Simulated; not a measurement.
**SiNH₃+ (doublet): wave-function methods side by side, cc-pVDZ**

How much of the correlation energy of SiNH₃+ (doublet) does each wave-function method recover here?

Program: an electronic-structure code, Gaussian basis. Level of theory: cc-pVDZ, core rule «outside noble gas», up to 6 orbitals frozen. These are calculated values, not measurements.

Plan: UHF; CCSD(T) on ROHF; CCSD(T) on UHF; BCCD(T) on ROHF; CISD; CCSDT(Q) on ROHF; CCSDT(Q) on UHF; CASSCF and MRCISD+Q, 11 electrons in 11 orbitals; CASSCF and MRCISD+Q(relaxed), 11 electrons in 11 orbitals; CASSCF and NEVPT2, 11 electrons in 11 orbitals.

9 further runs of the same task are left out: 5 for a known fault of the program, 4 set aside as unsound or not needed.

### Step 1. The system

The geometry is a PBE0/def2-TZVP stationary point (not a proven minimum) of the parent state, kept for this charge and spin.

5 atoms, charge 1, spin multiplicity 2.

Atoms are counted from 1 here; the program's logs count them from 0.

Bond lengths: Si1–N2 1.593 Å, Si1–H3 1.490 Å, Si1–H4 1.477 Å, N2–H5 1.012 Å. Angles: N2–Si1–H3 129.4°, N2–Si1–H4 118.1°, H3–Si1–H4 112.5°, Si1–N2–H5 121.2°.

As a file:

```
Si    0.0000   -0.0298    0.5045
N     0.0000    0.1142   -1.0818
H     0.0000   -1.2620    1.3427
H     0.0000    1.2045    1.3150
H     0.0000   -0.7003   -1.6823
```

In the tables R marks a restricted open-shell determinant and U an unrestricted one; 'valence' is the active space of 11 electrons in 11 orbitals; energies count from the table's Hartree-Fock row.

### Step 2. UHF

The input, in.yaml:

```yaml
crystal:
  periodic: [false, false, false]
  atoms:
    - {symbol: Si, position_ang: [0.000000, -0.029760, 0.504488]}
    - {symbol: N, position_ang: [0.000000, 0.114205, -1.081764]}
    - {symbol: H, position_ang: [0.000000, -1.262006, 1.342706]}
    - {symbol: H, position_ang: [0.000000, 1.204545, 1.315030]}
    - {symbol: H, position_ang: [0.000000, -0.700331, -1.682342]}
basis:
  gaussian: {orbitals: cc-pVDZ}
total_charge: 1
magnetization: {spin_polarized: true, initial_magnetization: 1}
hamiltonian: {xc: hf}
output: {orbitals: {seedname: orbitals}}
```

The run is started by

```sh
> dft run in.yaml --threads 1 --pin off --events-out ev --progress --plain --max-ram 4096MiB --backend cpu
```

Output:

```text
Functional definition: HF
  name "HF"
  cite "Fock, Z. Phys. 61, 126 (1930) doi:10.1007/BF01340294"
  parent pbe
  exchange = exact_x
  correlation = 0
449 factors; integrals over basis functions are off by at most 1.2e-3 eV
mean field evaluation 1: about -9367.8335 eV, gradient 4.6e1 eV
mean field evaluation 2: about -9367.8360 eV, gradient 4.6e1 eV
mean field evaluation 4: about -9380.0540 eV, gradient 6.3e0 eV
mean field evaluation 8: about -9381.7012 eV, gradient 4.0e-1 eV
mean field evaluation 16: about -9381.7056 eV, gradient 6.8e-6 eV
mean field evaluation 32: about -9381.5922 eV, gradient 1.5e0 eV
mean field evaluation 64: about -9376.4793 eV, gradient 2.0e0 eV
mean field evaluation 96: about -9378.9489 eV, gradient 3.8e0 eV
mean field evaluation 128: about -9373.8674 eV, gradient 1.7e1 eV
mean field evaluation 160: about -9381.6274 eV, gradient 7.6e-1 eV
mean field -9381.70556653 eV, -344.7713204214 hartree, gradient 6.8e-6 eV, S^2 0.780309; 4 other end points of the search recorded, 0 dependent functions left out
reference -9381.70556653 eV, -344.7713204214 hartree; 12, 11 occupied and 35, 36 virtual orbitals, 449 factors
Total energy: -9381.70556653 eV, -344.7713204214 hartree
```

Wall time 1.1 s (1 thread of AMD EPYC 7R13, shared host).

From the report: ⟨S²⟩ of the determinant 0.780 (pure doublet: 0.75).

### Step 3. CCSD(T) on ROHF

in.yaml: that of step 2 with these lines changed.

```diff
@@ -11,4 +11,4 @@
 total_charge: 1
-magnetization: {spin_polarized: true, initial_magnetization: 1}
-hamiltonian: {xc: hf}
-output: {orbitals: {seedname: orbitals}}
+magnetization: {spin_polarized: false, initial_magnetization: 1}
+correlation: {method: ccsd_t, electrons: outside_noble_gas}
+output: {forces: true}
```

Same command.

Output:

```text
Functional definition: HF
  name "HF"
  cite "Fock, Z. Phys. 61, 126 (1930) doi:10.1007/BF01340294"
  parent pbe
  exchange = exact_x
  correlation = 0
449 factors; integrals over basis functions are off by at most 1.2e-3 eV
mean field evaluation 1: about -9367.5977 eV, gradient 6.3e1 eV
mean field evaluation 2: about -9367.6002 eV, gradient 6.3e1 eV
mean field evaluation 4: about -9380.1996 eV, gradient 7.0e0 eV
mean field evaluation 8: about -9381.5708 eV, gradient 4.0e-1 eV
mean field evaluation 16: about -9359.5842 eV, gradient 8.1e1 eV
mean field evaluation 32: about -9381.5716 eV, gradient 7.3e-6 eV
mean field evaluation 64: about -9381.5697 eV, gradient 6.9e-2 eV
mean field evaluation 96: about -9381.5389 eV, gradient 4.9e-3 eV
mean field evaluation 128: about -9373.7420 eV, gradient 8.1e-3 eV
mean field evaluation 160: about -9375.9320 eV, gradient 6.5e0 eV
mean field evaluation 192: about -9371.3279 eV, gradient 1.7e0 eV
mean field evaluation 224: about -9372.9124 eV, gradient 1.8e1 eV
mean field evaluation 256: about -9381.5716 eV, gradient 9.2e-2 eV
mean field -9381.57164056 eV, -344.7663987330 hartree, gradient 1.5e-6 eV, S^2 0.750000; 8 other end points of the search recorded, 0 dependent functions left out
mean field evaluation 288: about -9381.7010 eV, gradient 6.4e-2 eV
mean field evaluation 320: about -9377.9092 eV, gradient 1.0e1 eV
determinant -9381.57164056 eV, -344.7663987330 hartree, with singles and doubles -9388.44224779 eV, -345.0188888914 hartree
determinant -9381.53892524 eV, -344.7651964670 hartree, with singles and doubles -9388.16891085 eV, -345.0088439444 hartree
determinant -9381.57164056 eV, -344.7663987330 hartree, with singles and doubles -9388.44536057 eV, -345.0190032840 hartree
determinant -9381.53892524 eV, -344.7651964670 hartree, with singles and doubles -9388.16919200 eV, -345.0088542763 hartree
6 core orbitals not correlated: weight in the atoms' cores, before any rotation towards them, 1.000 or more for the frozen orbitals, at most 0.000 for the correlated occupied ones
reference -9381.57164056 eV, -344.7663987330 hartree; 6, 5 occupied and 35, 36 virtual orbitals, 449 factors
second order -5.86244268 eV of doubles, -0.07013159 eV of singles
cycle   1  -6.87371982 eV  change    1.9e-7 eV  update   1.8e-6
cycle   2  -6.87371997 eV  change   -1.5e-7 eV  update   1.4e-6
cycle   3  -6.87371910 eV  change    8.6e-7 eV  update   6.4e-7
cycle   4  -6.87371822 eV  change    8.9e-7 eV  update   2.7e-7
cycle   5  -6.87371814 eV  change    7.4e-8 eV  update   1.0e-7
cycle   6  -6.87371814 eV  change    5.8e-9 eV  update   5.4e-8
cycle   7  -6.87371817 eV  change   -3.0e-8 eV  update   3.1e-8
cycle   8  -6.87371819 eV  change   -1.8e-8 eV  update   1.9e-8
cycle   9  -6.87371819 eV  change   -1.0e-9 eV  update   1.5e-8
cycle  10  -6.87371819 eV  change   9.8e-10 eV  update   1.2e-8
perturbative correction -0.18307538 eV, -0.0067278960 hartree
the calculation of the forces begins
the multipliers restart with 30 DIIS vectors
Total energy: -9388.62843412 eV, -345.0257311131 hartree
Atom 0 at     0.000000    -0.029760     0.504488 Å, force     0.000000     1.601842     4.275510 eV/Å
Atom 1 at     0.000000     0.114205    -1.081764 Å, force    -0.000000    -1.380920    -1.554488 eV/Å
Atom 2 at     0.000000    -1.262006     1.342706 Å, force    -0.000000    -0.406717    -0.716078 eV/Å
Atom 3 at     0.000000     1.204545     1.315030 Å, force     0.000000     0.071312    -0.181657 eV/Å
Atom 4 at     0.000000    -0.700331    -1.682342 Å, force     0.000000     0.114484    -1.823286 eV/Å
Dipole moment:    -0.000000    -0.272383     0.098713 e Å
```

It took 27 s on 1 thread of AMD EPYC 7R13, shared host.

From the report: correlation -7.0568 eV; T1 0.032; largest double amplitude 0.07.

### Step 4. CCSD(T) on UHF

in.yaml: that of step 3 with these lines changed.

```diff
@@ -11,3 +11,3 @@
 total_charge: 1
-magnetization: {spin_polarized: false, initial_magnetization: 1}
+magnetization: {spin_polarized: true, initial_magnetization: 1}
 correlation: {method: ccsd_t, electrons: outside_noble_gas}
```

Launched as before.

Output:

```text
Functional definition: HF
  name "HF"
  cite "Fock, Z. Phys. 61, 126 (1930) doi:10.1007/BF01340294"
  parent pbe
  exchange = exact_x
  correlation = 0
449 factors; integrals over basis functions are off by at most 1.2e-3 eV
mean field evaluation 1: about -9367.8335 eV, gradient 4.6e1 eV
mean field evaluation 2: about -9367.8360 eV, gradient 4.6e1 eV
mean field evaluation 4: about -9380.0540 eV, gradient 6.3e0 eV
mean field evaluation 8: about -9381.7012 eV, gradient 4.0e-1 eV
mean field evaluation 16: about -9362.6933 eV, gradient 5.7e1 eV
mean field evaluation 32: about -9381.7056 eV, gradient 1.1e-4 eV
mean field evaluation 64: about -9381.7047 eV, gradient 3.9e-1 eV
mean field evaluation 96: about -9381.6242 eV, gradient 2.2e-2 eV
mean field evaluation 128: about -9381.6236 eV, gradient 3.9e-4 eV
mean field evaluation 160: about -9377.3199 eV, gradient 7.3e0 eV
mean field evaluation 192: about -9375.6706 eV, gradient 2.3e-2 eV
mean field evaluation 224: about -9376.3221 eV, gradient 1.2e0 eV
mean field evaluation 256: about -9371.7920 eV, gradient 3.5e-4 eV
mean field evaluation 288: about -9377.5656 eV, gradient 8.4e0 eV
mean field evaluation 320: about -9373.2671 eV, gradient 1.4e-2 eV
mean field evaluation 352: about -9374.5540 eV, gradient 5.5e0 eV
mean field evaluation 384: about -9373.4192 eV, gradient 6.9e-1 eV
mean field evaluation 416: about -9372.2621 eV, gradient 2.5e-2 eV
mean field evaluation 448: about -9381.5932 eV, gradient 1.3e0 eV
mean field -9381.70556653 eV, -344.7713204214 hartree, gradient 3.1e-6 eV, S^2 0.780309; 7 other end points of the search recorded, 0 dependent functions left out
determinant -9381.70556653 eV, -344.7713204214 hartree, with singles and doubles -9388.44553935 eV, -345.0190098543 hartree
determinant -9381.62364436 eV, -344.7683098372 hartree, with singles and doubles -9388.17042387 eV, -345.0088995466 hartree
determinant -9381.70556653 eV, -344.7713204214 hartree, with singles and doubles -9388.44866207 eV, -345.0191246120 hartree
determinant -9381.62364436 eV, -344.7683098372 hartree, with singles and doubles -9388.17072035 eV, -345.0089104421 hartree
6 core orbitals not correlated: weight in the atoms' cores, before any rotation towards them, 1.000 or more for the frozen orbitals, at most 0.000 for the correlated occupied ones
reference -9381.70556653 eV, -344.7713204214 hartree; 6, 5 occupied and 35, 36 virtual orbitals, 449 factors
second order -5.80459147 eV of doubles, -0.00000000 eV of singles
cycle   1  -6.74309760 eV  change   -2.1e-6 eV  update   5.1e-6
cycle   2  -6.74309503 eV  change    2.6e-6 eV  update   3.6e-6
cycle   3  -6.74309313 eV  change    1.9e-6 eV  update   1.6e-6
cycle   4  -6.74309101 eV  change    2.1e-6 eV  update   6.2e-7
cycle   5  -6.74309116 eV  change   -1.6e-7 eV  update   1.9e-7
cycle   6  -6.74309129 eV  change   -1.3e-7 eV  update   9.6e-8
cycle   7  -6.74309135 eV  change   -5.9e-8 eV  update   4.9e-8
perturbative correction -0.17959633 eV, -0.0066000432 hartree
the calculation of the forces begins
Total energy: -9388.62825420 eV, -345.0257245012 hartree
Atom 0 at     0.000000    -0.029760     0.504488 Å, force     0.000000     1.604067     4.269182 eV/Å
Atom 1 at     0.000000     0.114205    -1.081764 Å, force     0.000000    -1.382434    -1.550650 eV/Å
Atom 2 at     0.000000    -1.262006     1.342706 Å, force     0.000000    -0.408105    -0.714356 eV/Å
Atom 3 at     0.000000     1.204545     1.315030 Å, force     0.000000     0.070886    -0.181360 eV/Å
Atom 4 at     0.000000    -0.700331    -1.682342 Å, force     0.000000     0.115587    -1.822816 eV/Å
Dipole moment:    -0.000000    -0.272547     0.099690 e Å
```

It took 9 s on 1 thread of AMD EPYC 7R13, shared host.

From the report: ⟨S²⟩ of the determinant 0.780 (pure doublet: 0.75); correlation -6.9227 eV; T1 0.026; largest double amplitude 0.07.

### Step 5. BCCD(T) on ROHF

in.yaml: that of step 4 with these lines changed.

```diff
@@ -11,4 +11,3 @@
 total_charge: 1
-magnetization: {spin_polarized: true, initial_magnetization: 1}
-correlation: {method: ccsd_t, electrons: outside_noble_gas}
-output: {forces: true}
+magnetization: {spin_polarized: false, initial_magnetization: 1}
+correlation: {method: bccd_t, electrons: outside_noble_gas}
```

Same command.

Output:

```text
Functional definition: HF
  name "HF"
  cite "Fock, Z. Phys. 61, 126 (1930) doi:10.1007/BF01340294"
  parent pbe
  exchange = exact_x
  correlation = 0
449 factors; integrals over basis functions are off by at most 1.2e-3 eV
mean field evaluation 1: about -9367.5977 eV, gradient 6.3e1 eV
mean field evaluation 2: about -9367.6002 eV, gradient 6.3e1 eV
mean field evaluation 4: about -9380.1996 eV, gradient 7.0e0 eV
mean field evaluation 8: about -9381.5708 eV, gradient 4.0e-1 eV
mean field evaluation 16: about -9359.5842 eV, gradient 8.1e1 eV
mean field evaluation 32: about -9381.5716 eV, gradient 7.3e-6 eV
mean field evaluation 64: about -9381.5697 eV, gradient 6.9e-2 eV
mean field evaluation 96: about -9381.5389 eV, gradient 4.9e-3 eV
mean field evaluation 128: about -9373.7420 eV, gradient 8.1e-3 eV
mean field evaluation 160: about -9375.9320 eV, gradient 6.5e0 eV
mean field evaluation 192: about -9371.3279 eV, gradient 1.7e0 eV
mean field evaluation 224: about -9372.9124 eV, gradient 1.8e1 eV
mean field evaluation 256: about -9381.5716 eV, gradient 9.2e-2 eV
mean field -9381.57164056 eV, -344.7663987330 hartree, gradient 1.5e-6 eV, S^2 0.750000; 8 other end points of the search recorded, 0 dependent functions left out
mean field evaluation 288: about -9381.7010 eV, gradient 6.4e-2 eV
mean field evaluation 320: about -9377.9092 eV, gradient 1.0e1 eV
determinant -9381.57164056 eV, -344.7663987330 hartree, with singles and doubles -9388.44224779 eV, -345.0188888914 hartree
determinant -9381.53892524 eV, -344.7651964670 hartree, with singles and doubles -9388.16891085 eV, -345.0088439444 hartree
determinant -9381.57164056 eV, -344.7663987330 hartree, with singles and doubles -9388.44536057 eV, -345.0190032840 hartree
determinant -9381.53892524 eV, -344.7651964670 hartree, with singles and doubles -9388.16919200 eV, -345.0088542763 hartree
6 core orbitals not correlated: weight in the atoms' cores, before any rotation towards them, 1.000 or more for the frozen orbitals, at most 0.000 for the correlated occupied ones
reference -9381.57164056 eV, -344.7663987330 hartree; 6, 5 occupied and 35, 36 virtual orbitals, 449 factors
second order -5.86244268 eV of doubles, -0.07013159 eV of singles
cycle   1  -6.85689151 eV  change    1.7e-2 eV  update   1.1e-2
cycle   2  -6.85996771 eV  change   -3.1e-3 eV  update   3.6e-3
cycle   3  -6.85784940 eV  change    2.1e-3 eV  update   2.4e-3
cycle   4  -6.85672818 eV  change    1.1e-3 eV  update   1.2e-3
cycle   5  -6.85718008 eV  change   -4.5e-4 eV  update   6.0e-4
cycle   6  -6.85704095 eV  change    1.4e-4 eV  update   2.8e-4
cycle   7  -6.85698514 eV  change    5.6e-5 eV  update   1.2e-4
cycle   8  -6.85695435 eV  change    3.1e-5 eV  update   6.1e-5
cycle   9  -6.85694960 eV  change    4.8e-6 eV  update   3.2e-5
cycle  10  -6.85693759 eV  change    1.2e-5 eV  update   1.6e-5
cycle  11  -6.85693682 eV  change    7.7e-7 eV  update   6.4e-6
perturbative correction -0.20120471 eV, -0.0073941367 hartree
Total energy: -9388.62978209 eV, -345.0257806499 hartree
```

Run time: 6 s. Hardware: 1 thread of AMD EPYC 7R13, shared host.

From the report: correlation -7.0581 eV; largest double amplitude 0.07.

### Step 6. CISD

in.yaml: that of step 5 with these lines changed.

```diff
@@ -12,2 +12,2 @@
 magnetization: {spin_polarized: false, initial_magnetization: 1}
-correlation: {method: bccd_t, electrons: outside_noble_gas}
+correlation: {active_space: {ras: {orbitals: [5, 1, 35], electrons: 11, max_holes: 2, max_particles: 2}, fixed_orbitals: true}}
```

Same command.

Output:

```text
Functional definition: HF
  name "HF"
  cite "Fock, Z. Phys. 61, 126 (1930) doi:10.1007/BF01340294"
  parent pbe
  exchange = exact_x
  correlation = 0
449 factors; integrals over basis functions are off by at most 1.2e-3 eV
mean field evaluation 1: about -9367.5977 eV, gradient 6.3e1 eV
mean field evaluation 2: about -9367.6002 eV, gradient 6.3e1 eV
mean field evaluation 4: about -9380.1996 eV, gradient 7.0e0 eV
mean field evaluation 8: about -9381.5708 eV, gradient 4.0e-1 eV
mean field evaluation 16: about -9381.5384 eV, gradient 3.2e-1 eV
mean field evaluation 32: about -9381.5717 eV, gradient 8.0e-2 eV
mean field evaluation 64: about -9381.5395 eV, gradient 1.5e-2 eV
mean field -9381.57164056 eV, -344.7663987330 hartree, gradient 1.5e-6 eV, S^2 0.750000; 8 other end points of the search recorded, 0 dependent functions left out
reference -9381.57164056 eV, -344.7663987330 hartree; 12, 11 occupied and 35, 36 virtual orbitals, 449 factors
state -9387.92795226 eV, -344.9999888794 hartree
Total energy: -9387.92795226 eV, -344.9999888794 hartree
```

Wall time 3.2 s (1 thread of AMD EPYC 7R13, shared host).

From the report: 42,765 determinants.

### Step 7. CCSDT(Q) on ROHF

in.yaml: that of step 6 with these lines changed.

```diff
@@ -12,2 +12,2 @@
 magnetization: {spin_polarized: false, initial_magnetization: 1}
-correlation: {active_space: {ras: {orbitals: [5, 1, 35], electrons: 11, max_holes: 2, max_particles: 2}, fixed_orbitals: true}}
+correlation: {method: ccsdt_q, electrons: outside_noble_gas}
```

The run is started by

```sh
> dft run in.yaml --threads 2 --pin off --events-out ev --progress --plain --max-ram 24576MiB --backend cuda --devices 0, --max-vram 18GiB
```

Output:

```text
Functional definition: HF
  name "HF"
  cite "Fock, Z. Phys. 61, 126 (1930) doi:10.1007/BF01340294"
  parent pbe
  exchange = exact_x
  correlation = 0
884 factors; integrals over basis functions are off by at most 2.5e-7 eV
mean field evaluation 1: about -9367.5975 eV, gradient 6.3e1 eV
mean field evaluation 2: about -9367.6001 eV, gradient 6.3e1 eV
mean field evaluation 4: about -9380.1996 eV, gradient 7.0e0 eV
mean field evaluation 8: about -9381.5709 eV, gradient 4.0e-1 eV
mean field evaluation 16: about -9359.5840 eV, gradient 8.1e1 eV
mean field evaluation 32: about -9381.5717 eV, gradient 7.5e-6 eV
mean field evaluation 64: about -9381.5699 eV, gradient 6.9e-2 eV
mean field evaluation 96: about -9381.5390 eV, gradient 1.8e-2 eV
mean field evaluation 128: about -9373.7421 eV, gradient 1.3e-1 eV
mean field evaluation 160: about -9375.9322 eV, gradient 6.5e0 eV
mean field evaluation 192: about -9371.3281 eV, gradient 1.7e0 eV
mean field evaluation 224: about -9373.0138 eV, gradient 1.8e1 eV
mean field evaluation 256: about -9381.5717 eV, gradient 1.7e-2 eV
mean field -9381.57172046 eV, -344.7664016693 hartree, gradient 1.4e-6 eV, S^2 0.750000; 8 other end points of the search recorded, 0 dependent functions left out
mean field evaluation 288: about -9381.7048 eV, gradient 3.9e-1 eV
mean field evaluation 320: about -9374.8824 eV, gradient 4.8e0 eV
determinant -9381.57172046 eV, -344.7664016693 hartree, with singles and doubles -9388.44231342 eV, -345.0188913036 hartree
determinant -9381.53900588 eV, -344.7651994305 hartree, with singles and doubles -9388.16897736 eV, -345.0088463886 hartree
determinant -9381.57172046 eV, -344.7664016693 hartree, with singles and doubles -9388.44542620 eV, -345.0190056961 hartree
determinant -9381.53900588 eV, -344.7651994305 hartree, with singles and doubles -9388.16925857 eV, -345.0088567229 hartree
6 core orbitals not correlated: weight in the atoms' cores, before any rotation towards them, 1.000 or more for the frozen orbitals, at most 0.000 for the correlated occupied ones
reference -9381.57172046 eV, -344.7664016693 hartree; 6, 5 occupied and 35, 36 virtual orbitals, 884 factors
second order -5.86247266 eV of doubles, -0.07013159 eV of singles
cycle   1  -6.52364236 eV  change   -5.9e-1 eV  update   8.3e-2
cycle   2  -6.86464903 eV  change   -3.4e-1 eV  update   3.9e-2
cycle   3  -7.06542186 eV  change   -2.0e-1 eV  update   2.9e-2
cycle   4  -7.06385576 eV  change    1.6e-3 eV  update   1.5e-2
cycle   5  -7.07669687 eV  change   -1.3e-2 eV  update   8.7e-3
cycle   6  -7.08933886 eV  change   -1.3e-2 eV  update   5.2e-3
cycle   7  -7.08871736 eV  change    6.2e-4 eV  update   2.7e-3
cycle   8  -7.09142448 eV  change   -2.7e-3 eV  update   1.6e-3
cycle   9  -7.09233447 eV  change   -9.1e-4 eV  update   6.8e-4
cycle  10  -7.09185830 eV  change    4.8e-4 eV  update   4.0e-4
cycle  11  -7.09229132 eV  change   -4.3e-4 eV  update   2.1e-4
cycle  12  -7.09228057 eV  change    1.1e-5 eV  update   1.1e-4
cycle  13  -7.09226895 eV  change    1.2e-5 eV  update   5.3e-5
cycle  14  -7.09225623 eV  change    1.3e-5 eV  update   3.0e-5
cycle  15  -7.09222037 eV  change    3.6e-5 eV  update   1.6e-5
cycle  16  -7.09221996 eV  change    4.1e-7 eV  update   8.2e-6
cycle  17  -7.09222300 eV  change   -3.0e-6 eV  update   4.8e-6
cycle  18  -7.09222611 eV  change   -3.1e-6 eV  update   2.8e-6
cycle  19  -7.09222807 eV  change   -2.0e-6 eV  update   1.8e-6
cycle  20  -7.09222829 eV  change   -2.2e-7 eV  update   9.6e-7
perturbative correction -0.01450288 eV, -0.0005329709 hartree
Total energy: -9388.67845163 eV, -345.0275692225 hartree
```

Wall time 15 s (1 × H100 (card shared with other runs) with 2 threads of AMD EPYC 7R13, shared host); peak host memory 0.84 GiB.

From the report: correlation -7.1067 eV; T1 0.034; largest double amplitude 0.08.

(Continued in part 2 of 2.)
